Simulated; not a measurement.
Spectroscopic constants of Cl₂, closed-shell singlet (the spin of the measured ground state).

The constants come from a fifth-degree fit in 1/R (seven points, main isotopes). In def2 and cc sets the state is the lowest found near the PBE0 minimum, followed along R. The singlet is held restricted. HF and MP2 rows in def2 and cc sets belong to the determinant that coupled cluster picked by its CCSD energy.

Frozen-core correlation. CBS(a, b) extrapolates the correlation energy as X⁻³ and adds the Hartree–Fock energy of set b.

The values were computed with an electronic-structure code (Gaussian orbitals). Values without a source in brackets are computed.

D_e counts from each atom's lowest state at the same level, without counterpoise or zero-point energy.

| level | r_e (Å) | ω_e (cm⁻¹) | ω_e x_e (cm⁻¹) | D_e (eV) |
|---|---|---|---|---|
| HF/def2-TZVPP | 1.978 | 613 | 1.9 | - |
| HF/aug-cc-pV(Q+d)Z | 1.973 | 617 | 1.9 | - |
| HF/def2-QZVPP | 1.973 | 617 | 1.9 | - |
| B97M-V/def2-TZVPP | 1.987 | … | 2.3 | 2.62 |
| B2PLYP/def2-TZVPP | 2.003 | 555 | 2.2 | 2.38 |
| MP2/def2-QZVPP | 1.979 | 586 | 2.3 | - |
| SCS-MP2/def2-QZVPP | 1.990 | 571 | 2.4 | - |
| CCSD(T)/CBS(aug-cc-pV(Q+d)Z, aug-cc-pV(5+d)Z) | … | … | 2.6 | 2.59 |

**Question.** Fill in the missing entries.

**Answer.** 
- CCSD(T)/CBS(aug-cc-pV(Q+d)Z, aug-cc-pV(5+d)Z), r_e (Å): 1.989
- CCSD(T)/CBS(aug-cc-pV(Q+d)Z, aug-cc-pV(5+d)Z), ω_e (cm⁻¹): 565
- B97M-V/def2-TZVPP, ω_e (cm⁻¹): 563

Measured for the ground state: r_e 1.9879 Å [Huber and Herzberg (1979), NIST Chemistry WebBook]. ω_e 559.75 cm-1, ω_e x_e 2.6943 cm-1, B_e 0.24415 cm-1, α_e 0.001516 cm-1 [Irikura, J. Phys. Chem. Ref. Data 36, 389 (2007)]. D_0 2.479 eV [from 0 K enthalpies of formation in NIST CCCBDB].

The program is a code for electronic structure.
